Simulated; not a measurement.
According to the unnamed program at the PBE level (PAW), ZrMo₂ in the cubic Laves (MgCu2 type) structure (Fd-3m) relaxes to a = 7.611 Å. Its formation energy from the elements is -0.14 eV/atom, with no fitted shifts.

Electronic character: metallic (no gap). Gap from PBE with spin–orbit coupling: none (metallic).

The bulk modulus is 189 GPa. The relaxed-ion elastic constants in GPa are C11 = 256, C12 = 155, C44 = 64.1. The elastic constants imply a Debye temperature near 332 K. The highest mode at Γ lies at 319 cm⁻¹. Bader charges are Zr +1.28, Mo -0.64 e.

Measured, for comparison: ΔH_f (eV/atom) -0.06 [room temperature; 298 K; as given in Amanda Wang, Ryan Kingsbury, Matthew McDermott et al., Scientific Reports (2021), doi:10.1038/s41598-021-94550-5] against -0.14. The calculation is for a static lattice.

The workflow started from a Materials Project entry (that database holds measured and hypothetical structures alike); the Crystallography Open Database files this formula in space group No. 227, but the cells were not matched. Whether it is the stable phase at ambient conditions was not checked. The cell was relaxed with PBE under the symmetry of its start; of distortions, only those at the zone centre were tested. No spin polarisation was allowed. As this level gives no gap, shear constants depend on the k-mesh and smearing (Fermi–Dirac, 0.1 eV here). As this level gives no gap, phonon frequencies hold no LO–TO term and depend on the k-mesh and smearing (Fermi–Dirac, 0.1 eV here). The references are the lowest solids computed at this level, not always the standard phases. Spin–orbit coupling is left out wherever it is not named.

Potentials: the later of the program's two PAW sets.
